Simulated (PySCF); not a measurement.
PySCF input (MN15/def2-TZVPD):

```python
from pyscf import gto, scf, dft

mol = gto.M(
    atom='''
    N    -1.03667998    0.21808101   -0.21962705
    C     0.37808200    0.45320407   -0.18396338
    O     0.86383478   -0.57204883    0.48523770
    H    -1.34697465   -0.53304039   -0.83605118
    H    -1.42309263    0.09168818    0.70895255
    H     0.84765684    0.77195130   -1.11363335
    ''',
    basis='def2-tzvpd',
    charge=0,
    spin=2,
    verbose=4,
)

mf = dft.UKS(mol, xc='mn15').density_fit(auxbasis='def2-universal-jkfit')
mf.grids.level = 4
mf.conv_tol = 1e-9
mf.max_cycle = 100
mf.max_memory = 1500
mf.kernel()
if not mf.converged:
    mf = mf.newton()
    mf.kernel(mf.make_rdm1())
for _ in range(2):
    mo, _, stable, _ = mf.stability(return_status=True)
    if stable:
        break
    mf.kernel(mf.make_rdm1(mo, mf.mo_occ))
mf.analyze()
```

Output:

```
PySCF version 2.14.0

[INPUT] verbose = 4
[INPUT] num. atoms = 6
[INPUT] num. electrons = 24
[INPUT] charge = 0
[INPUT] spin (= nelec alpha-beta = 2S) = 2
[INPUT] symmetry False subgroup None
[INPUT] Mole.unit = angstrom
[INPUT] Symbol           X                Y                Z      unit          X                Y                Z       unit  Magmom
[INPUT]  1 N     -1.036679980000   0.218081010000  -0.219627050000 AA   -1.959041241020   0.412113381869  -0.415034974046 Bohr   0.0
[INPUT]  2 C      0.378082000000   0.453204070000  -0.183963380000 AA    0.714471432628   0.856431570838  -0.347640405149 Bohr   0.0
[INPUT]  3 O      0.863834780000  -0.572048830000   0.485237700000 AA    1.632411151074  -1.081015618578   0.916966358314 Bohr   0.0
[INPUT]  4 H     -1.346974650000  -0.533040390000  -0.836051180000 AA   -2.545413185232  -1.007300350431  -1.579907756319 Bohr   0.0
[INPUT]  5 H     -1.423092630000   0.091688180000   0.708952550000 AA   -2.689255320587   0.173265549060   1.339726154812 Bohr   0.0
[INPUT]  6 H      0.847656840000   0.771951300000  -1.113633350000 AA    1.601839275214   1.458776538502  -2.104462034682 Bohr   0.0

nuclear repulsion = 69.5281466126236
number of shells = 55
number of NR pGTOs = 192
number of NR cGTOs = 141
basis = def2-tzvpd
ecp = {}

******** <class 'pyscf.df.df_jk.DFUKS'> ********
method = DFUKS
initial guess = minao
damping factor = 0
level_shift factor = 0
DIIS = <class 'pyscf.scf.diis.CDIIS'>
diis_start_cycle = 1
diis_space = 8
diis_damp = 0
SCF conv_tol = 1e-09
SCF conv_tol_grad = None
SCF max_cycles = 100
direct_scf = False
number electrons alpha = 13  beta = 11
XC library pyscf.dft.libxc version 7.1.2
    S. Lehtola, C. Steigemann, M. J. T. Oliveira, and M. A. L. Marques,  SoftwareX 7, 1–5 (2018)
XC functionals = mn15
    H. S. Yu, X. He, S. L. Li, and D. G. Truhlar,  Chem. Sci. 7, 5032–5051 (2016)
    H. S. Yu, X. He, S. L. Li, and D. G. Truhlar,  Chem. Sci. 7, 5032–5051 (2016)
radial grids:
    Treutler-Ahlrichs [JCP 102, 346 (1995); DOI:10.1063/1.469408] (M4) radial grids

becke partition: Becke, JCP 88, 2547 (1988); DOI:10.1063/1.454033
pruning grids: <function nwchem_prune>
grids dens level: 4
symmetrized grids: False
atomic radii adjust function: <function treutler_atomic_radii_adjust>
small_rho_cutoff = 0
Set gradient conv threshold to 3.16228e-05
tot grids = 131872
******** <class 'pyscf.df.df.DF'> ********
auxbasis = def2-universal-jkfit
init E= -169.857003184871
  alpha nocc = 13  HOMO = -0.129433383001032  LUMO = 0.0328286294908864
  beta  nocc = 11  HOMO = -0.376805749246831  LUMO = -0.287418629155383

[...]
  beta  nocc = 11  HOMO = -0.335368034813214  LUMO = -0.125206960178492
  HOMO = -0.219936955391  LUMO = -0.125206960178  gap/eV = 2.57773
Extra cycle  E= -169.62809996138  delta_E= -3.52e-11  |g|= 6.56e-06  |ddm|= 1.27e-05
converged SCF energy = -169.62809996138  <S^2> = 2.0072269  2S+1 = 3.0048141
uhf_internal: lowest eigs of H = [0.1056681  0.20549507 0.3382733 ]
<class 'pyscf.df.df_jk.DFUKS'> wavefunction is stable in the internal stability analysis
**** SCF Summaries ****
Total Energy =                        -169.628099961380144
Nuclear Repulsion Energy =              69.528146612623615
One-electron Energy =                 -368.311096999451422
Two-electron Energy =                  129.154850425447677
Two-electron Coulomb Energy =          150.902706896572738
DFT Exchange-Correlation Energy =      -21.747856471125065
HOMO-LUMO gap [eV] =                     2.577734467404440
**** MO energy ****
                             alpha | beta                alpha | beta
MO #1   energy= -18.875427750427   | -18.8581734769177  occ= 1 | 1
MO #2   energy= -14.142356435505   | -14.1379697889297  occ= 1 | 1
MO #3   energy= -10.1217673013303  | -10.1148316712093  occ= 1 | 1
MO #4   energy= -1.10807079229805  | -1.06043073824535  occ= 1 | 1
MO #5   energy= -0.947990519994207 | -0.921861537147802 occ= 1 | 1
MO #6   energy= -0.680653786288762 | -0.648037251583819 occ= 1 | 1
MO #7   energy= -0.591022047800493 | -0.570278094829177 occ= 1 | 1
MO #8   energy= -0.542646650548967 | -0.506616629952283 occ= 1 | 1
MO #9   energy= -0.519794468318313 | -0.480236794859383 occ= 1 | 1
MO #10  energy= -0.461399458975784 | -0.397298784015792 occ= 1 | 1
MO #11  energy= -0.402474234159261 | -0.335368034813214 occ= 1 | 1
MO #12  energy= -0.342334813737519 | -0.125206960178492 occ= 1 | 0
MO #13  energy= -0.219936955391152 | -0.00652058126550159 occ= 1 | 0
MO #14  energy= 0.047898447212809  | 0.0565251462087026 occ= 0 | 0
MO #15  energy= 0.0779584505659145 | 0.0838555178545248 occ= 0 | 0
MO #16  energy= 0.09468387882338   | 0.102021637888811  occ= 0 | 0
MO #17  energy= 0.109628539655767  | 0.116877821733559  occ= 0 | 0
MO #18  energy= 0.143557416981802  | 0.150051561226866  occ= 0 | 0
MO #19  energy= 0.150444292674925  | 0.156380968274173  occ= 0 | 0
MO #20  energy= 0.154990101055709  | 0.161652603300509  occ= 0 | 0
MO #21  energy= 0.16850978790524   | 0.176588755010546  occ= 0 | 0
MO #22  energy= 0.178483492516547  | 0.195949615132044  occ= 0 | 0
MO #23  energy= 0.21051915144705   | 0.216145948370382  occ= 0 | 0
MO #24  energy= 0.228381209324309  | 0.237017598528007  occ= 0 | 0
MO #25  energy= 0.242983848143528  | 0.250201226087359  occ= 0 | 0
MO #26  energy= 0.244735686408645  | 0.251714553600744  occ= 0 | 0
MO #27  energy= 0.265851261162403  | 0.276091322082664  occ= 0 | 0
MO #28  energy= 0.28798029819618   | 0.295783593004904  occ= 0 | 0
MO #29  energy= 0.305516429084466  | 0.309365941614608  occ= 0 | 0
MO #30  energy= 0.311478743256422  | 0.313236701329387  occ= 0 | 0
MO #31  energy= 0.323096203882972  | 0.332725447570027  occ= 0 | 0
MO #32  energy= 0.34628034688849   | 0.357353588709093  occ= 0 | 0
MO #33  energy= 0.354838157060207  | 0.3651990829044    occ= 0 | 0
MO #34  energy= 0.371837184549237  | 0.380656257025662  occ= 0 | 0
MO #35  energy= 0.383539863753658  | 0.393949906459375  occ= 0 | 0
MO #36  energy= 0.39323055036627   | 0.408750196482584  occ= 0 | 0
MO #37  energy= 0.404464437839604  | 0.419133584669885  occ= 0 | 0
MO #38  energy= 0.427280377642538  | 0.43360051950303   occ= 0 | 0
MO #39  energy= 0.430358878882305  | 0.441580328992591  occ= 0 | 0
MO #40  energy= 0.44382100342179   | 0.453773647606693  occ= 0 | 0
MO #41  energy= 0.467353898142054  | 0.475307387587051  occ= 0 | 0
MO #42  energy= 0.487501083421989  | 0.49699093957506   occ= 0 | 0
MO #43  energy= 0.506871588117546  | 0.51724133892455   occ= 0 | 0
MO #44  energy= 0.513897021828573  | 0.525018808238638  occ= 0 | 0
MO #45  energy= 0.533752468917783  | 0.549826560988109  occ= 0 | 0
MO #46  energy= 0.546983545457094  | 0.5580972871441    occ= 0 | 0
MO #47  energy= 0.574573943449214  | 0.590844765574557  occ= 0 | 0
MO #48  energy= 0.58584667142189   | 0.595952889497721  occ= 0 | 0
MO #49  energy= 0.608485711715211  | 0.624177980897809  occ= 0 | 0
MO #50  energy= 0.634492932564731  | 0.64672419594725   occ= 0 | 0
MO #51  energy= 0.646705757418706  | 0.654053014192372  occ= 0 | 0
MO #52  energy= 0.691314486650505  | 0.697151972819981  occ= 0 | 0
MO #53  energy= 0.717832408782058  | 0.719417709815858  occ= 0 | 0
MO #54  energy= 0.750760743389648  | 0.745877409828783  occ= 0 | 0
MO #55  energy= 0.780963586728316  | 0.781993022651967  occ= 0 | 0
MO #56  energy= 0.803295902255112  | 0.813381695647429  occ= 0 | 0
MO #57  energy= 0.839141251509069  | 0.849710238470372  occ= 0 | 0
MO #58  energy= 0.863351217161298  | 0.873557404609073  occ= 0 | 0
MO #59  energy= 0.891354611407102  | 0.902978915654497  occ= 0 | 0
MO #60  energy= 0.916640179379062  | 0.92926332366806   occ= 0 | 0
MO #61  energy= 0.939487994856314  | 0.947306789734547  occ= 0 | 0
MO #62  energy= 0.974294324651339  | 0.997465038267141  occ= 0 | 0
MO #63  energy= 1.03179134534688   | 1.05959812600484   occ= 0 | 0
MO #64  energy= 1.06966216527569   | 1.09585714275208   occ= 0 | 0
MO #65  energy= 1.08770115455182   | 1.12524482927943   occ= 0 | 0
MO #66  energy= 1.1305543873815    | 1.15478574162186   occ= 0 | 0
MO #67  energy= 1.1770112183047    | 1.19265684572201   occ= 0 | 0
MO #68  energy= 1.24047463248947   | 1.25447508721536   occ= 0 | 0
MO #69  energy= 1.38284165684766   | 1.3993511019688    occ= 0 | 0
MO #70  energy= 1.41309223224225   | 1.41989311619481   occ= 0 | 0
MO #71  energy= 1.47877313182956   | 1.48525975600714   occ= 0 | 0
MO #72  energy= 1.5012389255403    | 1.52062079187521   occ= 0 | 0
MO #73  energy= 1.61266093470117   | 1.67776878656665   occ= 0 | 0
MO #74  energy= 1.67310415251619   | 1.69509085171583   occ= 0 | 0
MO #75  energy= 1.69013943307634   | 1.71844563138404   occ= 0 | 0
MO #76  energy= 1.72614858693993   | 1.74942928955333   occ= 0 | 0
MO #77  energy= 1.78641794224458   | 1.8012321907094    occ= 0 | 0
MO #78  energy= 1.81940377181877   | 1.83863215277106   occ= 0 | 0
MO #79  energy= 1.85041916196295   | 1.87866910058973   occ= 0 | 0
MO #80  energy= 1.91735740232631   | 1.94981251508753   occ= 0 | 0
MO #81  energy= 1.98392678832127   | 2.00276874026305   occ= 0 | 0
MO #82  energy= 2.0662493857529    | 2.07893186193444   occ= 0 | 0
MO #83  energy= 2.08811437832578   | 2.10044555090781   occ= 0 | 0
MO #84  energy= 2.12316584279755   | 2.13226305805382   occ= 0 | 0
MO #85  energy= 2.17746705335228   | 2.18499119412092   occ= 0 | 0
MO #86  energy= 2.19888206121861   | 2.2135759100595    occ= 0 | 0
MO #87  energy= 2.24062938352684   | 2.2561225917112    occ= 0 | 0
MO #88  energy= 2.27991308200615   | 2.30777989387577   occ= 0 | 0
MO #89  energy= 2.3812248940174    | 2.38838074723228   occ= 0 | 0
MO #90  energy= 2.44277389497432   | 2.45045012112956   occ= 0 | 0
MO #91  energy= 2.50447916809939   | 2.50920913327532   occ= 0 | 0
MO #92  energy= 2.54389205730677   | 2.55844394808299   occ= 0 | 0
MO #93  energy= 2.68251138735092   | 2.70642069566259   occ= 0 | 0
MO #94  energy= 2.71203750097517   | 2.73302317909139   occ= 0 | 0
MO #95  energy= 2.73050086145388   | 2.76345028723614   occ= 0 | 0
MO #96  energy= 2.78005627701378   | 2.79261229357243   occ= 0 | 0
MO #97  energy= 2.80226676904837   | 2.81144315794554   occ= 0 | 0
MO #98  energy= 2.92122454471759   | 2.94492146941515   occ= 0 | 0
MO #99  energy= 2.93802737921854   | 2.98886954203754   occ= 0 | 0
MO #100 energy= 3.0157334156163    | 3.04061581880366   occ= 0 | 0
MO #101 energy= 3.04728972722566   | 3.05959405864884   occ= 0 | 0
MO #102 energy= 3.07587297706486   | 3.10826591523033   occ= 0 | 0
MO #103 energy= 3.10173295717589   | 3.15119725444695   occ= 0 | 0
MO #104 energy= 3.22111001753666   | 3.25325979787248   occ= 0 | 0
```
